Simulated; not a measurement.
# The cluster B₂Cl (doublet): a spread of methods and bases

How do the results and run time of the cluster B₂Cl (doublet) respond when the settings are drawn wide?

Program: an electronic-structure code, Gaussian basis. Level of theory: the settings change from run to run. These are calculated values, not measurements.

## 1. The relaxed structure

The structure was relaxed beforehand with r2SCAN-D4 in a triple-zeta def2 set.

3 atoms, charge 0, spin multiplicity 2.

Atoms are counted from 1 here; the program's logs count them from 0.

Bond lengths: B1–B2 1.533 Å, B2–Cl3 1.685 Å. Angles: B1–B2–Cl3 169.3°.

## 2. PBE0/pcseg-2

This run has coordinates scaled by 0.92, D4 dispersion.

in.yaml

```yaml
crystal:
  periodic: [false, false, false]
  atoms:
    - {symbol: B, position_ang: [0.070251, 1.347375, -0.534513]}
    - {symbol: B, position_ang: [0.094947, 0.033017, -0.023550]}
    - {symbol: Cl, position_ang: [-0.165198, -1.380391, 0.558063]}
basis:
  gaussian: {orbitals: pcseg-2}
magnetization: {spin_polarized: true, initial_magnetization: 1}
hamiltonian: {xc: {name: PBE0}, dispersion: d4}
scf: {omitted_lower_state_checks: [starts]}
```

Launch:

```console
> dft run in.yaml --threads 4 --pin off --events-out ev --progress --plain --max-ram 3916MiB
```

The log of the run:

```text
Functional definition: PBE0
  name "PBE0"
  cite "Adamo & Barone, J. Chem. Phys. 110, 6158 (1999) doi:10.1063/1.478522"
  cite "Perdew, Burke & Ernzerhof, Phys. Rev. Lett. 77, 3865 (1996) doi:10.1103/PhysRevLett.77.3865"
  parent pbe
  parameter a = 0.25
  parameter kappa = 0.804
  parameter beta = 0.06672455060314922
  exchange = (1 - a)*pbe_x(kappa = kappa, mu = beta*pi^2/3) + a*exact_x
  correlation = pbe_c(beta = beta)
these checks for a lower state are left out or cut short: starts
629 factors; their error is unknown
mean field evaluation 1: about -13859.4636 eV, gradient 2.5e1 eV
mean field evaluation 2: about -13853.5096 eV, gradient 3.6e1 eV
mean field evaluation 4: about -13863.0342 eV, gradient 8.0e0 eV
mean field evaluation 8: about -13863.5524 eV, gradient 2.5e-1 eV
mean field evaluation 16: about -13864.7354 eV, gradient 1.4e-4 eV
mean field -13864.73544637 eV, -509.5196297990 hartree, gradient 5.3e-6 eV, S^2 1.747986; 0 other end points of the search recorded, 0 dependent functions left out
reference -13864.73547440 eV, -509.5196308290 hartree; 14, 13 occupied and 80, 81 virtual orbitals, 629 factors
Total energy: -13864.79119347 eV, -509.5216784672 hartree
Checks for a lower state left out: starts
```

Run time: 1.4 s. Hardware: 4 threads of Arm Neoverse V2, shared host.

⟨S²⟩ 1.748. The spin excess of 1.00 shows a contaminated determinant.

## 3. MP2/def2-SVP

Options: atoms shaken by 0.15 Å, density fitting with def2-universal-jkfit, the search for lower states set to off.

in.yaml

```yaml
crystal:
  periodic: [false, false, false]
  atoms:
    - {symbol: B, position_ang: [-0.105920, 1.528575, -0.527454]}
    - {symbol: B, position_ang: [0.251331, -0.105006, 0.092240]}
    - {symbol: Cl, position_ang: [-0.091549, -1.531821, 0.668092]}
basis:
  gaussian: {orbitals: def2-SVP, fitting: {mean_field: def2-universal-jkfit}}
magnetization: {spin_polarized: true, initial_magnetization: 1}
hamiltonian: {xc: {name: HF}}
correlation: {method: mp2}
scf: {lower_state_search: off}
```

The command is unchanged.

The log of the run (excerpt; [...] marks lines left out):

```text
Functional definition: HF
  name "HF"
  cite "Fock, Z. Phys. 61, 126 (1930) doi:10.1007/BF01340294"
  parent pbe
[...]
278 factors; integrals over basis functions are off by at most 3.2e-2 eV
[...]
mean field -13837.41666402 eV, -508.5156830648 hartree, gradient 2.8e-6 eV, S^2 1.497022; 0 other end points of the search recorded, 0 dependent functions left out
7 core orbitals not correlated: weight in the atoms' cores, before any rotation towards them, 1.000 or more for the frozen orbitals, at most 0.000 for the correlated occupied ones
reference -13837.41666402 eV, -508.5156830648 hartree; 7, 6 occupied and 32, 33 virtual orbitals, 278 factors
second order -6.45608929 eV of doubles, -0.00000000 eV of singles
Total energy: -13843.87275330 eV, -508.7529399700 hartree
Checks for a lower state left out: stability, starts, cluster_reference, orbital_swaps, neighbouring_geometries, increment
```

It took 0.15 s on 4 threads of Arm Neoverse V2, shared host.

⟨S²⟩ 1.497. The spin excess of 0.75 shows a contaminated determinant.

## 4. PBE0-DH/def2-mTZVPP

Set apart from the defaults: high accuracy.

in.yaml

```yaml
crystal:
  periodic: [false, false, false]
  atoms:
    - {symbol: B, position_ang: [0.076359, 1.464538, -0.580993]}
    - {symbol: B, position_ang: [0.103204, 0.035888, -0.025597]}
    - {symbol: Cl, position_ang: [-0.179563, -1.500425, 0.606590]}
basis:
  gaussian: {orbitals: def2-mTZVPP}
magnetization: {spin_polarized: true, initial_magnetization: 1}
hamiltonian: {xc: {name: PBE0-DH}}
accuracy: high
scf: {omitted_lower_state_checks: [starts]}
```

The command is unchanged.

The log of the run (excerpt; [...] marks lines left out):

```text
Functional definition: PBE0-DH
  name "PBE0-DH"
  cite "Brémond & Adamo, J. Chem. Phys. 135, 024106 (2011) doi:10.1063/1.3604569"
  cite "Perdew, Burke & Ernzerhof, Phys. Rev. Lett. 77, 3865 (1996) doi:10.1103/PhysRevLett.77.3865"
[...]
1129 factors; integrals over basis functions are off by at most 3.9e-9 eV
[...]
mean field -13863.04489330 eV, -509.4575031194 hartree, gradient 4.1e-8 eV, S^2 1.734582; 0 other end points of the search recorded, 0 dependent functions left out
7 core orbitals not correlated: weight in the atoms' cores, before any rotation towards them, 1.000 or more for the frozen orbitals, at most 0.000 for the correlated occupied ones
reference -13863.04489471 eV, -509.4575031711 hartree; 7, 6 occupied and 51, 52 virtual orbitals, 1129 factors
second order -9.01226593 eV of doubles, -0.00000000 eV of singles
Total energy: -13864.17142795 eV, -509.4989025041 hartree
Checks for a lower state left out: starts
```

Wall time 2.6 s (4 threads of Arm Neoverse V2, shared host).

⟨S²⟩ 1.735. The spin excess of 0.98 shows a contaminated determinant.

## 5. B3LYP/cc-pVTZ-DK

Options: multiplicity 4, finite nuclei, D4 dispersion.

in.yaml

```yaml
crystal:
  periodic: [false, false, false]
  atoms:
    - {symbol: B, position_ang: [0.076359, 1.464538, -0.580993]}
    - {symbol: B, position_ang: [0.103204, 0.035888, -0.025597]}
    - {symbol: Cl, position_ang: [-0.179563, -1.500425, 0.606590]}
basis:
  gaussian: {orbitals: cc-pVTZ-DK, nuclear_model: gaussian}
magnetization: {spin_polarized: true, initial_magnetization: 3}
hamiltonian: {xc: {name: B3LYP}, dispersion: d4}
scf: {omitted_lower_state_checks: [starts]}
output: {forces: true}
```

Same command.

The log of the run (excerpt; [...] marks lines left out):

```text
Functional definition: B3LYP
  name "B3LYP"
  cite "Stephens, Devlin, Chabalowski & Frisch, J. Phys. Chem. 98, 11623 (1994) doi:10.1021/j100096a001"
  cite "Becke, Phys. Rev. A 38, 3098 (1988) doi:10.1103/PhysRevA.38.3098"
  cite "Lee, Yang & Parr, Phys. Rev. B 37, 785 (1988) doi:10.1103/PhysRevB.37.785"
  cite "Vosko, Wilk & Nusair, Can. J. Phys. 58, 1200 (1980) doi:10.1139/p80-159"
[...]
716 factors; their error is unknown
[...]
mean field -13911.28303745 eV, -511.2302222199 hartree, gradient 4.1e-5 eV, S^2 3.752041; 0 other end points of the search recorded, 0 dependent functions left out
[...]
reference -13911.28324046 eV, -511.2302296804 hartree; 15, 12 occupied and 79, 82 virtual orbitals, 716 factors
Total energy: -13911.39067890 eV, -511.2341779702 hartree
Relativity: scalar
Atom 0 at     0.076359     1.464538    -0.580993 Å, force     0.212504    -0.594607     0.208586 eV/Å
Atom 1 at     0.103204     0.035888    -0.025597 Å, force    -0.360095     0.809931    -0.276202 eV/Å
Atom 2 at    -0.179563    -1.500425     0.606590 Å, force     0.147590    -0.215323     0.067616 eV/Å
Dipole moment:    -0.013548    -0.155157     0.062164 e Å
Checks for a lower state left out: starts
```

It took 0.75 s on 4 threads of Arm Neoverse V2, shared host.

Largest force 0.928 eV/Å, dipole 0.81 D, ⟨S²⟩ 3.752.

## 6. The runs in one table

| level | charge | multiplicity | geometry | functions | energy (eV) | time |
| --- | --- | --- | --- | --- | --- | --- |
| PBE0/pcseg-2 | 0 | 2 | scaled | 94 | -13864.791 | 1.4 s |
| MP2/def2-SVP | 0 | 2 | shaken | 46 | -13843.873 | 0.15 s |
| PBE0-DH/def2-mTZVPP | 0 | 2 | relaxed | 65 | -13864.171 | 2.6 s |
| B3LYP/cc-pVTZ-DK | 0 | 4 | relaxed | 94 | -13911.391 | 0.75 s |

## 7. Results

| quantity | value |
| --- | --- |
| runs | 4 |
| quickest | MP2/def2-SVP, 0.15 s |
| slowest | PBE0-DH/def2-mTZVPP, 2.6 s |

The runs differ in state or geometry as well as level, so their energies can't be set against each other. PBE0-DH/def2-mTZVPP took 17 times as long as MP2/def2-SVP. The jobs differ in tasks and options as well as level.
